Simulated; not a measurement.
# AlH₃+ (doublet): wB97M-V, B2PLYP over a scan of the distance Al1–H3, cc-pVTZ

Aim: run AlH₃+ (doublet) with these functionals over a scan of the distance Al1–H3, and hold them against the top wave-function level at the same points.

Program: an electronic-structure code, Gaussian basis. Level of theory: cc-pVTZ, all electrons in the functionals, frozen cores in the correlation of double hybrids and RPA. These are calculated values, not measurements.

Plan: wB97M-V, B2PLYP, at 1.243 Å; 1.411 Å; 1.560 Å; 1.722 Å; 1.913 Å; 2.125 Å; 2.513 Å; 2.820 Å; 3.411 Å; 4.190 Å; 5.419 Å.

20 further runs of the same task are left out: 20 for a known fault of the program.

### Step 1. The system

The geometry derives from a PBE0/def2-TZVP stationary point (not a proven minimum). One bond is set to the value named and the two fragments are kept rigid.

4 atoms, charge 1, spin multiplicity 2.

Atoms are counted from 1 here; the program's logs count them from 0.

Bond lengths: Al1–H2 1.560 Å, Al1–H3 1.560 Å. Angles: H2–Al1–H3 167.6°.

No dispersion term is added; wB97M-V holds VV10 nonlocal correlation.

The geometry shown and the zero of energy belong to the point 1.560 Å. The yardstick, FCI, and other wave-function levels (R restricted, U unrestricted, valence and pair active spaces) come from earlier runs.

### Step 2. wB97M-V, 1.243 Å

Contents of in.yaml:

```yaml
crystal:
  periodic: [false, false, false]
  atoms:
    - {symbol: Al, position_ang: [0.000000, 0.058298, 0.010599]}
    - {symbol: H, position_ang: [0.000000, 0.227340, -1.540599]}
    - {symbol: H, position_ang: [0.000000, 0.192958, 1.246283]}
    - {symbol: H, position_ang: [0.000000, -1.980874, 0.010599]}
basis:
  gaussian: {orbitals: cc-pVTZ}
total_charge: 1
magnetization: {spin_polarized: true, initial_magnetization: 1}
hamiltonian: {xc: {name: wB97M-V}}
output: {forces: true, orbitals: {seedname: orbitals}}
```

Run with:

```sh
$ dft run in.yaml --threads 1 --pin off --events-out ev --progress --plain --max-ram 4096MiB --backend cpu
```

Log (excerpt; [...] marks lines left out):

```text
Functional definition: wB97M-V
  name "wB97M-V"
  cite "Mardirossian & Head-Gordon, J. Chem. Phys. 144, 214110 (2016) doi:10.1063/1.4952647"
  cite "Becke, J. Chem. Phys. 107, 8554 (1997) doi:10.1063/1.475007"
  cite "Vydrov & Van Voorhis, J. Chem. Phys. 133, 244103 (2010) doi:10.1063/1.3521275"
  # Of w^i u^j: cxij and so on, Table III.
[...]
  gx(w, u) = 1 - cx + cx01*u + cx10*w
  gss(w, u) = css00 + css04*u^4 + css10*w + css20*w^2 + css43*w^4*u^3
  gos(w, u) = cos00 + cos10*w + (cos20 + cos21*u)*w^2 + (cos60 + cos61*u)*w^6
[...]
      + integral(e_c_pw_mod_opposite_spin*gos(b97_w_opposite, b97_u_opposite)) + vv10(b, c)
453 factors; their error is unknown
126 factors; integrals over basis functions are off by at most 2.3e-5 eV
[...]
mean field -6632.60470859 eV, -243.7437272998 hartree, gradient 4.4e-5 eV, S^2 0.751593; 0 other end points of the search recorded, 0 dependent functions left out
[...]
reference -6632.60475521 eV, -243.7437290131 hartree; 8, 7 occupied and 68, 69 virtual orbitals, 453 factors
Total energy: -6632.60475521 eV, -243.7437290131 hartree
Atom 0 at     0.000000     0.058298     0.010599 Å, force    -0.000000    -0.717024    -9.164753 eV/Å
Atom 1 at     0.000000     0.227340    -1.540599 Å, force     0.000000    -0.071847     0.186151 eV/Å
Atom 2 at     0.000000     0.192958     1.246283 Å, force     0.000000     1.007811     9.032083 eV/Å
Atom 3 at     0.000000    -1.980874     0.010599 Å, force    -0.000000    -0.218940    -0.053481 eV/Å
Dipole moment:     0.000000    -0.187751     0.025458 e Å
```

Run time: 3.7 s. Hardware: 1 thread of AMD EPYC 7R13, shared host.

From the report: ⟨S²⟩ of the determinant 0.752 (pure doublet: 0.75).

### Step 3. wB97M-V, 1.411 Å

Contents of in.yaml:

```yaml
crystal:
  periodic: [false, false, false]
  atoms:
    - {symbol: Al, position_ang: [0.000000, 0.057687, 0.004988]}
    - {symbol: H, position_ang: [0.000000, 0.226729, -1.546210]}
    - {symbol: H, position_ang: [0.000000, 0.210546, 1.407684]}
    - {symbol: H, position_ang: [0.000000, -1.981485, 0.004988]}
basis:
  gaussian: {orbitals: cc-pVTZ}
total_charge: 1
magnetization: {spin_polarized: true, initial_magnetization: 1}
hamiltonian: {xc: {name: wB97M-V}}
output: {forces: true, orbitals: {seedname: orbitals}}
```

Same command.

Log (excerpt; [...] marks lines left out):

```text
Functional definition: wB97M-V
  name "wB97M-V"
  cite "Mardirossian & Head-Gordon, J. Chem. Phys. 144, 214110 (2016) doi:10.1063/1.4952647"
  cite "Becke, J. Chem. Phys. 107, 8554 (1997) doi:10.1063/1.475007"
  cite "Vydrov & Van Voorhis, J. Chem. Phys. 133, 244103 (2010) doi:10.1063/1.3521275"
  # Of w^i u^j: cxij and so on, Table III.
[...]
  gx(w, u) = 1 - cx + cx01*u + cx10*w
  gss(w, u) = css00 + css04*u^4 + css10*w + css20*w^2 + css43*w^4*u^3
  gos(w, u) = cos00 + cos10*w + (cos20 + cos21*u)*w^2 + (cos60 + cos61*u)*w^6
[...]
      + integral(e_c_pw_mod_opposite_spin*gos(b97_w_opposite, b97_u_opposite)) + vv10(b, c)
453 factors; their error is unknown
126 factors; integrals over basis functions are off by at most 3.0e-5 eV
[...]
mean field -6633.55036707 eV, -243.7784796078 hartree, gradient 5.6e-5 eV, S^2 0.751716; 0 other end points of the search recorded, 0 dependent functions left out
[...]
reference -6633.55041417 eV, -243.7784813389 hartree; 8, 7 occupied and 68, 69 virtual orbitals, 453 factors
Total energy: -6633.55041417 eV, -243.7784813389 hartree
Atom 0 at     0.000000     0.057687     0.004988 Å, force    -0.000000    -0.074993    -2.970654 eV/Å
Atom 1 at     0.000000     0.226729    -1.546210 Å, force    -0.000000    -0.055681     0.188993 eV/Å
Atom 2 at     0.000000     0.210546     1.407684 Å, force     0.000000     0.310443     2.811166 eV/Å
Atom 3 at     0.000000    -1.981485     0.004988 Å, force     0.000000    -0.179769    -0.029505 eV/Å
Dipole moment:     0.000000    -0.186181     0.009262 e Å
```

It took 3.6 s on 1 thread of AMD EPYC 7R13, shared host.

From the report: ⟨S²⟩ of the determinant 0.752 (pure doublet: 0.75).

### Step 4. wB97M-V, 1.560 Å

Contents of in.yaml:

```yaml
crystal:
  periodic: [false, false, false]
  atoms:
    - {symbol: Al, position_ang: [0.000000, 0.057143, 0.000000]}
    - {symbol: H, position_ang: [0.000000, 0.226182, -1.551199]}
    - {symbol: H, position_ang: [0.000000, 0.226189, 1.551197]}
    - {symbol: H, position_ang: [0.000000, -1.982029, 0.000004]}
basis:
  gaussian: {orbitals: cc-pVTZ}
total_charge: 1
magnetization: {spin_polarized: true, initial_magnetization: 1}
hamiltonian: {xc: {name: wB97M-V}}
output: {forces: true, orbitals: {seedname: orbitals}}
```

Launched as before.

Log (excerpt; [...] marks lines left out):

```text
Functional definition: wB97M-V
  name "wB97M-V"
  cite "Mardirossian & Head-Gordon, J. Chem. Phys. 144, 214110 (2016) doi:10.1063/1.4952647"
  cite "Becke, J. Chem. Phys. 107, 8554 (1997) doi:10.1063/1.475007"
  cite "Vydrov & Van Voorhis, J. Chem. Phys. 133, 244103 (2010) doi:10.1063/1.3521275"
  # Of w^i u^j: cxij and so on, Table III.
[...]
  gx(w, u) = 1 - cx + cx01*u + cx10*w
  gss(w, u) = css00 + css04*u^4 + css10*w + css20*w^2 + css43*w^4*u^3
  gos(w, u) = cos00 + cos10*w + (cos20 + cos21*u)*w^2 + (cos60 + cos61*u)*w^6
[...]
      + integral(e_c_pw_mod_opposite_spin*gos(b97_w_opposite, b97_u_opposite)) + vv10(b, c)
453 factors; their error is unknown
126 factors; integrals over basis functions are off by at most 2.9e-5 eV
[...]
mean field -6633.72555676 eV, -243.7849177102 hartree, gradient 6.1e-5 eV, S^2 0.751968; 0 other end points of the search recorded, 0 dependent functions left out
[...]
reference -6633.72560400 eV, -243.7849194463 hartree; 8, 7 occupied and 68, 69 virtual orbitals, 453 factors
Total energy: -6633.72560400 eV, -243.7849194463 hartree
Atom 0 at     0.000000     0.057143     0.000000 Å, force    -0.000000     0.198131    -0.000000 eV/Å
Atom 1 at     0.000000     0.226182    -1.551199 Å, force    -0.000000    -0.031812     0.185965 eV/Å
Atom 2 at     0.000000     0.226189     1.551197 Å, force     0.000000    -0.031813    -0.185965 eV/Å
Atom 3 at     0.000000    -1.982029     0.000004 Å, force    -0.000000    -0.134506     0.000000 eV/Å
Dipole moment:     0.000000    -0.182807     0.000000 e Å
```

Run time: 3.7 s. Hardware: 1 thread of AMD EPYC 7R13, shared host.

From the report: ⟨S²⟩ of the determinant 0.752 (pure doublet: 0.75).

### Step 5. wB97M-V, 1.722 Å

Contents of in.yaml:

```yaml
crystal:
  periodic: [false, false, false]
  atoms:
    - {symbol: Al, position_ang: [0.000000, 0.056555, -0.005397]}
    - {symbol: H, position_ang: [0.000000, 0.225597, -1.556595]}
    - {symbol: H, position_ang: [0.000000, 0.243107, 1.706468]}
    - {symbol: H, position_ang: [0.000000, -1.982617, -0.005397]}
basis:
  gaussian: {orbitals: cc-pVTZ}
total_charge: 1
magnetization: {spin_polarized: true, initial_magnetization: 1}
hamiltonian: {xc: {name: wB97M-V}}
output: {forces: true, orbitals: {seedname: orbitals}}
```

The command is unchanged.

Log (excerpt; [...] marks lines left out):

```text
Functional definition: wB97M-V
  name "wB97M-V"
  cite "Mardirossian & Head-Gordon, J. Chem. Phys. 144, 214110 (2016) doi:10.1063/1.4952647"
  cite "Becke, J. Chem. Phys. 107, 8554 (1997) doi:10.1063/1.475007"
  cite "Vydrov & Van Voorhis, J. Chem. Phys. 133, 244103 (2010) doi:10.1063/1.3521275"
  # Of w^i u^j: cxij and so on, Table III.
[...]
  gx(w, u) = 1 - cx + cx01*u + cx10*w
  gss(w, u) = css00 + css04*u^4 + css10*w + css20*w^2 + css43*w^4*u^3
  gos(w, u) = cos00 + cos10*w + (cos20 + cos21*u)*w^2 + (cos60 + cos61*u)*w^6
[...]
      + integral(e_c_pw_mod_opposite_spin*gos(b97_w_opposite, b97_u_opposite)) + vv10(b, c)
453 factors; their error is unknown
126 factors; integrals over basis functions are off by at most 2.9e-5 eV
[...]
mean field -6633.53957180 eV, -243.7780828892 hartree, gradient 6.3e-5 eV, S^2 0.752716; 0 other end points of the search recorded, 0 dependent functions left out
[...]
reference -6633.53961939 eV, -243.7780846378 hartree; 8, 7 occupied and 68, 69 virtual orbitals, 453 factors
Total energy: -6633.53961939 eV, -243.7780846378 hartree
Atom 0 at     0.000000     0.056555    -0.005397 Å, force    -0.000000     0.297528     1.677500 eV/Å
Atom 1 at     0.000000     0.225597    -1.556595 Å, force     0.000000     0.006226     0.177076 eV/Å
Atom 2 at     0.000000     0.243107     1.706468 Å, force    -0.000000    -0.234735    -1.897462 eV/Å
Atom 3 at     0.000000    -1.982617    -0.005397 Å, force     0.000000    -0.069020     0.042886 eV/Å
Dipole moment:    -0.000000    -0.175020    -0.000835 e Å
```

Wall time 3.7 s (1 thread of AMD EPYC 7R13, shared host).

From the report: ⟨S²⟩ of the determinant 0.753 (pure doublet: 0.75).

From 1.560 Å: +4.3 kcal/mol.

### Step 6. wB97M-V, 1.913 Å

Contents of in.yaml:

```yaml
crystal:
  periodic: [false, false, false]
  atoms:
    - {symbol: Al, position_ang: [0.000000, 0.055860, -0.011775]}
    - {symbol: H, position_ang: [0.000000, 0.224902, -1.562973]}
    - {symbol: H, position_ang: [0.000000, 0.263103, 1.889966]}
    - {symbol: H, position_ang: [0.000000, -1.983312, -0.011775]}
basis:
  gaussian: {orbitals: cc-pVTZ}
total_charge: 1
magnetization: {spin_polarized: true, initial_magnetization: 1}
hamiltonian: {xc: {name: wB97M-V}}
output: {orbitals: {seedname: orbitals}}
```

The command is unchanged.

Log (excerpt; [...] marks lines left out):

```text
Functional definition: wB97M-V
  name "wB97M-V"
  cite "Mardirossian & Head-Gordon, J. Chem. Phys. 144, 214110 (2016) doi:10.1063/1.4952647"
  cite "Becke, J. Chem. Phys. 107, 8554 (1997) doi:10.1063/1.475007"
  cite "Vydrov & Van Voorhis, J. Chem. Phys. 133, 244103 (2010) doi:10.1063/1.3521275"
  # Of w^i u^j: cxij and so on, Table III.
[...]
  gx(w, u) = 1 - cx + cx01*u + cx10*w
  gss(w, u) = css00 + css04*u^4 + css10*w + css20*w^2 + css43*w^4*u^3
  gos(w, u) = cos00 + cos10*w + (cos20 + cos21*u)*w^2 + (cos60 + cos61*u)*w^6
[...]
      + integral(e_c_pw_mod_opposite_spin*gos(b97_w_opposite, b97_u_opposite)) + vv10(b, c)
453 factors; their error is unknown
126 factors; integrals over basis functions are off by at most 2.9e-5 eV
[...]
mean field -6633.07731147 eV, -243.7610951351 hartree, gradient 7.2e-5 eV, S^2 0.756326; 0 other end points of the search recorded, 0 dependent functions left out
reference -6633.07735929 eV, -243.7610968927 hartree; 8, 7 occupied and 68, 69 virtual orbitals, 453 factors
Total energy: -6633.07735929 eV, -243.7610968927 hartree
```

Run time: 3.1 s. Hardware: 1 thread of AMD EPYC 7R13, shared host.

From the report: ⟨S²⟩ of the determinant 0.756 (pure doublet: 0.75).

From 1.560 Å: +14.9 kcal/mol.

### Step 7. wB97M-V, 2.125 Å

Contents of in.yaml:

```yaml
crystal:
  periodic: [false, false, false]
  atoms:
    - {symbol: Al, position_ang: [0.000000, 0.055088, -0.018855]}
    - {symbol: H, position_ang: [0.000000, 0.224130, -1.570053]}
    - {symbol: H, position_ang: [0.000000, 0.285299, 2.093638]}
    - {symbol: H, position_ang: [0.000000, -1.984084, -0.018855]}
basis:
  gaussian: {orbitals: cc-pVTZ}
total_charge: 1
magnetization: {spin_polarized: true, initial_magnetization: 1}
hamiltonian: {xc: {name: wB97M-V}}
output: {orbitals: {seedname: orbitals}}
```

The command is unchanged.

Log (excerpt; [...] marks lines left out):

```text
Functional definition: wB97M-V
  name "wB97M-V"
  cite "Mardirossian & Head-Gordon, J. Chem. Phys. 144, 214110 (2016) doi:10.1063/1.4952647"
  cite "Becke, J. Chem. Phys. 107, 8554 (1997) doi:10.1063/1.475007"
  cite "Vydrov & Van Voorhis, J. Chem. Phys. 133, 244103 (2010) doi:10.1063/1.3521275"
  # Of w^i u^j: cxij and so on, Table III.
[...]
  gx(w, u) = 1 - cx + cx01*u + cx10*w
  gss(w, u) = css00 + css04*u^4 + css10*w + css20*w^2 + css43*w^4*u^3
  gos(w, u) = cos00 + cos10*w + (cos20 + cos21*u)*w^2 + (cos60 + cos61*u)*w^6
[...]
      + integral(e_c_pw_mod_opposite_spin*gos(b97_w_opposite, b97_u_opposite)) + vv10(b, c)
453 factors; their error is unknown
126 factors; integrals over basis functions are off by at most 3.1e-5 eV
[...]
mean field -6632.47238255 eV, -243.7388644073 hartree, gradient 5.6e-5 eV, S^2 0.783944; 2 other end points of the search recorded, 0 dependent functions left out
reference -6632.47243060 eV, -243.7388661731 hartree; 8, 7 occupied and 68, 69 virtual orbitals, 453 factors
Total energy: -6632.47243060 eV, -243.7388661731 hartree
```

It took 4.5 s on 1 thread of AMD EPYC 7R13, shared host.

From the report: ⟨S²⟩ of the determinant 0.784 (pure doublet: 0.75).

From 1.560 Å: +28.9 kcal/mol.

### Step 8. wB97M-V, 2.513 Å

Contents of in.yaml:

```yaml
crystal:
  periodic: [false, false, false]
  atoms:
    - {symbol: Al, position_ang: [0.000000, 0.053676, -0.031812]}
    - {symbol: H, position_ang: [0.000000, 0.222718, -1.583010]}
    - {symbol: H, position_ang: [0.000000, 0.325921, 2.466398]}
    - {symbol: H, position_ang: [0.000000, -1.985496, -0.031812]}
basis:
  gaussian: {orbitals: cc-pVTZ}
total_charge: 1
magnetization: {spin_polarized: true, initial_magnetization: 1}
hamiltonian: {xc: {name: wB97M-V}}
output: {orbitals: {seedname: orbitals}}
```

Launched as before.

Log (excerpt; [...] marks lines left out):

```text
Functional definition: wB97M-V
  name "wB97M-V"
  cite "Mardirossian & Head-Gordon, J. Chem. Phys. 144, 214110 (2016) doi:10.1063/1.4952647"
  cite "Becke, J. Chem. Phys. 107, 8554 (1997) doi:10.1063/1.475007"
  cite "Vydrov & Van Voorhis, J. Chem. Phys. 133, 244103 (2010) doi:10.1063/1.3521275"
  # Of w^i u^j: cxij and so on, Table III.
[...]
  gx(w, u) = 1 - cx + cx01*u + cx10*w
  gss(w, u) = css00 + css04*u^4 + css10*w + css20*w^2 + css43*w^4*u^3
  gos(w, u) = cos00 + cos10*w + (cos20 + cos21*u)*w^2 + (cos60 + cos61*u)*w^6
[...]
      + integral(e_c_pw_mod_opposite_spin*gos(b97_w_opposite, b97_u_opposite)) + vv10(b, c)
453 factors; their error is unknown
126 factors; integrals over basis functions are off by at most 5.1e-5 eV
[...]
mean field -6631.67510895 eV, -243.7095651431 hartree, gradient 2.5e-5 eV, S^2 0.949326; 2 other end points of the search recorded, 0 dependent functions left out
reference -6631.67515707 eV, -243.7095669116 hartree; 8, 7 occupied and 68, 69 virtual orbitals, 453 factors
Total energy: -6631.67515707 eV, -243.7095669116 hartree
```

Wall time 4.5 s (1 thread of AMD EPYC 7R13, shared host).

From the report: ⟨S²⟩ of the determinant 0.949 (pure doublet: 0.75).

From 1.560 Å: +47.3 kcal/mol.

### Step 9. wB97M-V, 2.820 Å

Contents of in.yaml:

```yaml
crystal:
  periodic: [false, false, false]
  atoms:
    - {symbol: Al, position_ang: [0.000000, 0.052559, -0.042064]}
    - {symbol: H, position_ang: [0.000000, 0.221601, -1.593262]}
    - {symbol: H, position_ang: [0.000000, 0.358062, 2.761339]}
    - {symbol: H, position_ang: [0.000000, -1.986613, -0.042064]}
basis:
  gaussian: {orbitals: cc-pVTZ}
total_charge: 1
magnetization: {spin_polarized: true, initial_magnetization: 1}
hamiltonian: {xc: {name: wB97M-V}}
output: {orbitals: {seedname: orbitals}}
```

Same command.

Log (excerpt; [...] marks lines left out):

```text
Functional definition: wB97M-V
  name "wB97M-V"
  cite "Mardirossian & Head-Gordon, J. Chem. Phys. 144, 214110 (2016) doi:10.1063/1.4952647"
  cite "Becke, J. Chem. Phys. 107, 8554 (1997) doi:10.1063/1.475007"
  cite "Vydrov & Van Voorhis, J. Chem. Phys. 133, 244103 (2010) doi:10.1063/1.3521275"
  # Of w^i u^j: cxij and so on, Table III.
[...]
  gx(w, u) = 1 - cx + cx01*u + cx10*w
  gss(w, u) = css00 + css04*u^4 + css10*w + css20*w^2 + css43*w^4*u^3
  gos(w, u) = cos00 + cos10*w + (cos20 + cos21*u)*w^2 + (cos60 + cos61*u)*w^6
[...]
      + integral(e_c_pw_mod_opposite_spin*gos(b97_w_opposite, b97_u_opposite)) + vv10(b, c)
453 factors; their error is unknown
126 factors; integrals over basis functions are off by at most 6.7e-5 eV
[...]
mean field -6631.40395705 eV, -243.6996004945 hartree, gradient 2.1e-5 eV, S^2 0.969861; 2 other end points of the search recorded, 0 dependent functions left out
reference -6631.40400547 eV, -243.6996022739 hartree; 8, 7 occupied and 68, 69 virtual orbitals, 453 factors
Total energy: -6631.40400547 eV, -243.6996022739 hartree
```

It took 7 s on 1 thread of AMD EPYC 7R13, shared host.

From the report: ⟨S²⟩ of the determinant 0.970 (pure doublet: 0.75).

From 1.560 Å: +53.5 kcal/mol.

### Step 10. wB97M-V, 3.411 Å

Contents of in.yaml:

```yaml
crystal:
  periodic: [false, false, false]
  atoms:
    - {symbol: Al, position_ang: [0.000000, 0.050408, -0.061800]}
    - {symbol: H, position_ang: [0.000000, 0.219450, -1.612998]}
    - {symbol: H, position_ang: [0.000000, 0.419937, 3.329124]}
    - {symbol: H, position_ang: [0.000000, -1.988764, -0.061800]}
basis:
  gaussian: {orbitals: cc-pVTZ}
total_charge: 1
magnetization: {spin_polarized: true, initial_magnetization: 1}
hamiltonian: {xc: {name: wB97M-V}}
output: {forces: true, orbitals: {seedname: orbitals}}
```

Launched as before.

Log (excerpt; [...] marks lines left out):

```text
Functional definition: wB97M-V
  name "wB97M-V"
  cite "Mardirossian & Head-Gordon, J. Chem. Phys. 144, 214110 (2016) doi:10.1063/1.4952647"
  cite "Becke, J. Chem. Phys. 107, 8554 (1997) doi:10.1063/1.475007"
  cite "Vydrov & Van Voorhis, J. Chem. Phys. 133, 244103 (2010) doi:10.1063/1.3521275"
  # Of w^i u^j: cxij and so on, Table III.
[...]
  gx(w, u) = 1 - cx + cx01*u + cx10*w
  gss(w, u) = css00 + css04*u^4 + css10*w + css20*w^2 + css43*w^4*u^3
  gos(w, u) = cos00 + cos10*w + (cos20 + cos21*u)*w^2 + (cos60 + cos61*u)*w^6
[...]
      + integral(e_c_pw_mod_opposite_spin*gos(b97_w_opposite, b97_u_opposite)) + vv10(b, c)
453 factors; their error is unknown
126 factors; integrals over basis functions are off by at most 7.5e-5 eV
[...]
mean field -6631.18151274 eV, -243.6914258169 hartree, gradient 4.1e-5 eV, S^2 0.947405; 2 other end points of the search recorded, 0 dependent functions left out
[...]
reference -6631.18156258 eV, -243.6914276483 hartree; 8, 7 occupied and 68, 69 virtual orbitals, 453 factors
Total energy: -6631.18156258 eV, -243.6914276483 hartree
Atom 0 at     0.000000     0.050408    -0.061800 Å, force     0.000000    -3.336334    -0.586599 eV/Å
Atom 1 at     0.000000     0.219450    -1.612998 Å, force    -0.000000     1.250213    -0.107898 eV/Å
Atom 2 at     0.000000     0.419937     3.329124 Å, force    -0.000000    -0.008334    -0.221344 eV/Å
Atom 3 at     0.000000    -1.988764    -0.061800 Å, force    -0.000000     2.094455     0.915841 eV/Å
Dipole moment:    -0.000000     0.287911     0.299297 e Å
```

Run time: 9 s. Hardware: 1 thread of AMD EPYC 7R13, shared host.

From the report: ⟨S²⟩ of the determinant 0.947 (pure doublet: 0.75).

From 1.560 Å: +58.7 kcal/mol.

### Step 11. wB97M-V, 4.190 Å

Contents of in.yaml:

```yaml
crystal:
  periodic: [false, false, false]
  atoms:
    - {symbol: Al, position_ang: [0.000000, 0.047573, -0.087814]}
    - {symbol: H, position_ang: [0.000000, 0.216615, -1.639012]}
    - {symbol: H, position_ang: [0.000000, 0.501494, 4.077526]}
    - {symbol: H, position_ang: [0.000000, -1.991599, -0.087814]}
basis:
  gaussian: {orbitals: cc-pVTZ}
total_charge: 1
magnetization: {spin_polarized: true, initial_magnetization: 1}
hamiltonian: {xc: {name: wB97M-V}}
output: {forces: true, orbitals: {seedname: orbitals}}
```

The command is unchanged.

Log (excerpt; [...] marks lines left out):

```text
Functional definition: wB97M-V
  name "wB97M-V"
  cite "Mardirossian & Head-Gordon, J. Chem. Phys. 144, 214110 (2016) doi:10.1063/1.4952647"
  cite "Becke, J. Chem. Phys. 107, 8554 (1997) doi:10.1063/1.475007"
  cite "Vydrov & Van Voorhis, J. Chem. Phys. 133, 244103 (2010) doi:10.1063/1.3521275"
  # Of w^i u^j: cxij and so on, Table III.
[...]
  gx(w, u) = 1 - cx + cx01*u + cx10*w
  gss(w, u) = css00 + css04*u^4 + css10*w + css20*w^2 + css43*w^4*u^3
  gos(w, u) = cos00 + cos10*w + (cos20 + cos21*u)*w^2 + (cos60 + cos61*u)*w^6
[...]
      + integral(e_c_pw_mod_opposite_spin*gos(b97_w_opposite, b97_u_opposite)) + vv10(b, c)
453 factors; their error is unknown
126 factors; integrals over basis functions are off by at most 8.3e-5 eV
[...]
mean field -6631.08990405 eV, -243.6880592598 hartree, gradient 5.0e-6 eV, S^2 0.941783; 4 other end points of the search recorded, 0 dependent functions left out
[...]
reference -6631.08995698 eV, -243.6880612048 hartree; 8, 7 occupied and 68, 69 virtual orbitals, 453 factors
Total energy: -6631.08995698 eV, -243.6880612048 hartree
Atom 0 at     0.000000     0.047573    -0.087814 Å, force    -0.000000    -3.422078    -0.782494 eV/Å
Atom 1 at     0.000000     0.216615    -1.639012 Å, force     0.000000     1.286741    -0.122716 eV/Å
Atom 2 at     0.000000     0.501494     4.077526 Å, force    -0.000000    -0.001774    -0.054853 eV/Å
Atom 3 at     0.000000    -1.991599    -0.087814 Å, force     0.000000     2.137111     0.960063 eV/Å
Dipole moment:    -0.000000     0.271299     0.136541 e Å
```

Run time: 12 s. Hardware: 1 thread of AMD EPYC 7R13, shared host.

From the report: ⟨S²⟩ of the determinant 0.942 (pure doublet: 0.75).

From 1.560 Å: +60.8 kcal/mol.

(Part 1 of 2 ends here.)
